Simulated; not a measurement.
# N₂H₄ (triplet): the correlation ladder at distance N1–H4 along a hydrogen transfer = 1.563 Å, cc-pVDZ

Aim: climb from Hartree-Fock through coupled cluster and multireference methods for N₂H₄ (triplet) at one geometry and basis, and see what each rung misses.

Computed with an electronic-structure code, Gaussian basis. Level: cc-pVDZ, core rule «outside noble gas», up to 2 orbitals frozen.

The runs, in order: UHF; CCSD(T) on ROHF; CCSD(T) on UHF; BCCD(T) on ROHF; CISD; CCSDT(Q) on ROHF; CCSDT(Q) on UHF; CASSCF and MRCISD+Q, 4 electrons in 4 orbitals; CASSCF and NEVPT2, 4 electrons in 4 orbitals; CASSCF and NEVPT2, 10 electrons in 10 orbitals.

8 further runs of the same task are left out: 7 that didn't finish, 1 set aside as unsound or not needed.

## Step 1: The geometry

The geometry derives from fragments relaxed apart (PBE0/def2-TZVP) and kept rigid, so it is no stationary point. A hydrogen atom is moved between rigid fragments.

6 atoms, charge 0, spin multiplicity 3.

Atoms are counted from 1 here; the program's logs count them from 0.

Bond lengths: N1–H2 1.012 Å, N1–H3 1.012 Å, H4–N5 1.040 Å, N5–H6 1.040 Å. Angles: H2–N1–H3 107.1°, H4–N5–H6 105.0°.

In the tables R marks a restricted open-shell determinant and U an unrestricted one; 'pair' is the active space of 4 electrons in 4 orbitals; 'valence' is the active space of 10 electrons in 10 orbitals; energies count from the table's Hartree-Fock row.

## Step 2: UHF

File in.yaml:

```yaml
crystal:
  periodic: [false, false, false]
  atoms:
    - {symbol: N, position_ang: [-1.258551, 0.013798, -0.027687]}
    - {symbol: H, position_ang: [-1.555830, 0.981632, -0.027687]}
    - {symbol: H, position_ang: [-1.555830, -0.388500, 0.852572]}
    - {symbol: H, position_ang: [0.304449, 0.013798, -0.027687]}
    - {symbol: N, position_ang: [1.344449, 0.013798, -0.027687]}
    - {symbol: H, position_ang: [1.613531, -0.990428, -0.027687]}
basis:
  gaussian: {orbitals: cc-pVDZ}
magnetization: {spin_polarized: true, initial_magnetization: 2}
hamiltonian: {xc: hf}
output: {orbitals: {seedname: orbitals}}
```

Run with:

```sh
dft run in.yaml --threads 1 --pin off --events-out ev --progress --plain --max-ram 2393MiB
```

The log of the run:

```text
Functional definition: HF
  name "HF"
  cite "Fock, Z. Phys. 61, 126 (1930) doi:10.1007/BF01340294"
  parent pbe
  exchange = exact_x
  correlation = 0
445 factors; integrals over basis functions are off by at most 1.5e-3 eV
mean field evaluation 1: about -3021.4402 eV, gradient 1.7e1 eV
mean field evaluation 2: about -3021.4859 eV, gradient 1.7e1 eV
mean field evaluation 4: about -3023.5067 eV, gradient 2.7e0 eV
mean field evaluation 8: about -3023.6690 eV, gradient 4.1e-1 eV
mean field evaluation 16: about -3023.6815 eV, gradient 4.0e-5 eV
mean field evaluation 32: about -3023.6759 eV, gradient 2.6e-1 eV
mean field -3023.68146799 eV, -111.1182444237 hartree, gradient 4.0e-5 eV, S^2 2.020246; 0 other end points of the search recorded, 0 dependent functions left out
reference -3023.68146799 eV, -111.1182444237 hartree; 10, 8 occupied and 38, 40 virtual orbitals, 445 factors
Total energy: -3023.68146799 eV, -111.1182444237 hartree
```

It took 0.24 s on 1 thread of Intel Xeon 6975P-C, shared host.

From the report: ⟨S²⟩ of the determinant 2.020 (pure triplet: 2.00).

## Step 3: CCSD(T) on ROHF

in.yaml: that of step 2 with these lines changed.

```diff
@@ -11,4 +11,3 @@
   gaussian: {orbitals: cc-pVDZ}
-magnetization: {spin_polarized: true, initial_magnetization: 2}
-hamiltonian: {xc: hf}
-output: {orbitals: {seedname: orbitals}}
+magnetization: {spin_polarized: false, initial_magnetization: 2}
+correlation: {method: ccsd_t, electrons: outside_noble_gas}
```

Launched as before.

The log of the run (excerpt; [...] marks lines left out):

```text
Functional definition: HF
  name "HF"
  cite "Fock, Z. Phys. 61, 126 (1930) doi:10.1007/BF01340294"
  parent pbe
[...]
445 factors; integrals over basis functions are off by at most 1.5e-3 eV
[...]
mean field -3023.42057681 eV, -111.1086568496 hartree, gradient 1.6e-6 eV, S^2 2.000000; 2 other end points of the search recorded, 0 dependent functions left out
determinant -3023.42057681 eV, -111.1086568496 hartree, with singles and doubles -3032.72709306 eV, -111.4506650138 hartree
determinant -3021.35895848 eV, -111.0328937733 hartree, with singles and doubles -3030.62420915 eV, -111.3733854552 hartree
determinant -3021.31619569 eV, -111.0313222701 hartree, with singles and doubles -3030.65421165 eV, -111.3744880270 hartree
2 core orbitals not correlated: weight in the atoms' cores, before any rotation towards them, 1.000 or more for the frozen orbitals, at most 0.000 for the correlated occupied ones
reference -3023.42057681 eV, -111.1086568496 hartree; 8, 6 occupied and 38, 40 virtual orbitals, 445 factors
second order -8.12622671 eV of doubles, -0.15945918 eV of singles
cycle   1  -9.30706818 eV  change   -5.5e-4 eV  update   3.1e-3
[...]
cycle  10  -9.31026886 eV  change   -2.0e-6 eV  update   1.0e-5
perturbative correction -0.17597260 eV, -0.0064668739 hartree
Total energy: -3032.90681826 eV, -111.4572697931 hartree
```

Wall time 2.8 s (1 thread of Intel Xeon 6975P-C, shared host).

From the report: correlation -9.4862 eV; T1 0.023; largest double amplitude 0.03.

## Step 4: CCSD(T) on UHF

in.yaml: that of step 3 with these lines changed.

```diff
@@ -11,3 +11,3 @@
   gaussian: {orbitals: cc-pVDZ}
-magnetization: {spin_polarized: false, initial_magnetization: 2}
+magnetization: {spin_polarized: true, initial_magnetization: 2}
 correlation: {method: ccsd_t, electrons: outside_noble_gas}
```

The command is unchanged.

The log of the run (excerpt; [...] marks lines left out):

```text
Functional definition: HF
  name "HF"
  cite "Fock, Z. Phys. 61, 126 (1930) doi:10.1007/BF01340294"
  parent pbe
[...]
445 factors; integrals over basis functions are off by at most 1.5e-3 eV
[...]
mean field -3023.68146799 eV, -111.1182444237 hartree, gradient 2.5e-6 eV, S^2 2.020246; 3 other end points of the search recorded, 0 dependent functions left out
determinant -3023.68146799 eV, -111.1182444237 hartree, with singles and doubles -3032.73269249 eV, -111.4508707891 hartree
determinant -3021.56776401 eV, -111.0405672353 hartree, with singles and doubles -3030.62782075 eV, -111.3735181794 hartree
determinant -3021.53633329 eV, -111.0394121777 hartree, with singles and doubles -3030.66137745 eV, -111.3747513653 hartree
2 core orbitals not correlated: weight in the atoms' cores, before any rotation towards them, 1.000 or more for the frozen orbitals, at most 0.000 for the correlated occupied ones
reference -3023.68146799 eV, -111.1182444237 hartree; 8, 6 occupied and 38, 40 virtual orbitals, 445 factors
second order -8.02308863 eV of doubles, -0.00000000 eV of singles
cycle   1  -9.05157904 eV  change   -3.5e-4 eV  update   2.4e-3
[...]
cycle  10  -9.05340942 eV  change   -3.2e-6 eV  update   6.5e-6
perturbative correction -0.17287850 eV, -0.0063531678 hartree
Total energy: -3032.90775592 eV, -111.4573042512 hartree
```

Run time: 3 s. Hardware: 1 thread of Intel Xeon 6975P-C, shared host.

From the report: ⟨S²⟩ of the determinant 2.020 (pure triplet: 2.00); correlation -9.2263 eV; T1 0.016; largest double amplitude 0.03.

## Step 5: BCCD(T) on ROHF

in.yaml: that of step 4 with these lines changed.

```diff
@@ -11,3 +11,3 @@
   gaussian: {orbitals: cc-pVDZ}
-magnetization: {spin_polarized: true, initial_magnetization: 2}
-correlation: {method: ccsd_t, electrons: outside_noble_gas}
+magnetization: {spin_polarized: false, initial_magnetization: 2}
+correlation: {method: bccd_t, electrons: outside_noble_gas}
```

The command is unchanged.

The log of the run (excerpt; [...] marks lines left out):

```text
Functional definition: HF
  name "HF"
  cite "Fock, Z. Phys. 61, 126 (1930) doi:10.1007/BF01340294"
  parent pbe
[...]
445 factors; integrals over basis functions are off by at most 1.5e-3 eV
[...]
mean field -3023.42057681 eV, -111.1086568496 hartree, gradient 1.6e-6 eV, S^2 2.000000; 2 other end points of the search recorded, 0 dependent functions left out
determinant -3023.42057681 eV, -111.1086568496 hartree, with singles and doubles -3032.72709306 eV, -111.4506650138 hartree
determinant -3021.35895848 eV, -111.0328937733 hartree, with singles and doubles -3030.62420915 eV, -111.3733854552 hartree
determinant -3021.31619569 eV, -111.0313222701 hartree, with singles and doubles -3030.65421165 eV, -111.3744880270 hartree
2 core orbitals not correlated: weight in the atoms' cores, before any rotation towards them, 1.000 or more for the frozen orbitals, at most 0.000 for the correlated occupied ones
reference -3023.42057681 eV, -111.1086568496 hartree; 8, 6 occupied and 38, 40 virtual orbitals, 445 factors
second order -8.12622671 eV of doubles, -0.15945918 eV of singles
cycle   1  -9.30464018 eV  change    1.9e-3 eV  update   6.1e-3
[...]
cycle  11  -9.30272178 eV  change   -2.1e-6 eV  update   1.1e-5
perturbative correction -0.18403343 eV, -0.0067631038 hartree
Total energy: -3032.90733202 eV, -111.4572886733 hartree
```

Run time: 3.2 s. Hardware: 1 thread of Intel Xeon 6975P-C, shared host.

From the report: correlation -9.4868 eV; largest double amplitude 0.03.

## Step 6: CISD

in.yaml: that of step 5 with these lines changed.

```diff
@@ -12,2 +12,2 @@
 magnetization: {spin_polarized: false, initial_magnetization: 2}
-correlation: {method: bccd_t, electrons: outside_noble_gas}
+correlation: {active_space: {ras: {orbitals: [6, 2, 38], electrons: 14, max_holes: 2, max_particles: 2}, fixed_orbitals: true}}
```

The command is unchanged.

The log of the run:

```text
Functional definition: HF
  name "HF"
  cite "Fock, Z. Phys. 61, 126 (1930) doi:10.1007/BF01340294"
  parent pbe
  exchange = exact_x
  correlation = 0
445 factors; integrals over basis functions are off by at most 1.5e-3 eV
mean field evaluation 1: about -3021.3543 eV, gradient 2.1e1 eV
mean field evaluation 2: about -3021.3966 eV, gradient 2.1e1 eV
mean field evaluation 4: about -3023.3200 eV, gradient 2.7e0 eV
mean field evaluation 8: about -3023.4167 eV, gradient 2.5e-1 eV
mean field evaluation 16: about -3023.4206 eV, gradient 1.6e-6 eV
mean field -3023.42057681 eV, -111.1086568496 hartree, gradient 1.6e-6 eV, S^2 2.000000; 0 other end points of the search recorded, 0 dependent functions left out
reference -3023.42057681 eV, -111.1086568496 hartree; 10, 8 occupied and 38, 40 virtual orbitals, 445 factors
state -3031.98765783 eV, -111.4234912703 hartree
Total energy: -3031.98765783 eV, -111.4234912703 hartree
```

Run time: 7.5 s. Hardware: 1 thread of Intel Xeon 6975P-C, shared host.

From the report: 449,452 determinants.

## Step 7: CCSDT(Q) on ROHF

in.yaml: that of step 6 with these lines changed.

```diff
@@ -12,2 +12,2 @@
 magnetization: {spin_polarized: false, initial_magnetization: 2}
-correlation: {active_space: {ras: {orbitals: [6, 2, 38], electrons: 14, max_holes: 2, max_particles: 2}, fixed_orbitals: true}}
+correlation: {method: ccsdt_q, electrons: outside_noble_gas}
```

The command is unchanged.

The log of the run (excerpt; [...] marks lines left out):

```text
Functional definition: HF
  name "HF"
  cite "Fock, Z. Phys. 61, 126 (1930) doi:10.1007/BF01340294"
  parent pbe
[...]
897 factors; integrals over basis functions are off by at most 2.0e-7 eV
[...]
mean field -3023.42061159 eV, -111.1086581279 hartree, gradient 1.6e-6 eV, S^2 2.000000; 2 other end points of the search recorded, 0 dependent functions left out
determinant -3023.42061159 eV, -111.1086581279 hartree, with singles and doubles -3032.72710484 eV, -111.4506654465 hartree
determinant -3021.35899517 eV, -111.0328951219 hartree, with singles and doubles -3030.62422443 eV, -111.3733860170 hartree
determinant -3021.31622830 eV, -111.0313234683 hartree, with singles and doubles -3030.65421970 eV, -111.3744883229 hartree
2 core orbitals not correlated: weight in the atoms' cores, before any rotation towards them, 1.000 or more for the frozen orbitals, at most 0.000 for the correlated occupied ones
reference -3023.42061159 eV, -111.1086581279 hartree; 8, 6 occupied and 38, 40 virtual orbitals, 897 factors
second order -8.12623739 eV of doubles, -0.15945867 eV of singles
cycle   1  -9.01486807 eV  change   -7.3e-1 eV  update   6.5e-2
[...]
cycle  23  -9.50782133 eV  change    6.5e-7 eV  update   1.6e-6
perturbative correction -0.01335617 eV, -0.0004908300 hartree
Total energy: -3032.94178909 eV, -111.4585549472 hartree
```

Wall time 2.3 min (1 thread of Intel Xeon 6975P-C, shared host); peak memory 1.1 GiB.

From the report: correlation -9.5212 eV; T1 0.024; largest double amplitude 0.03.

(Part 1 of 2 ends here.)
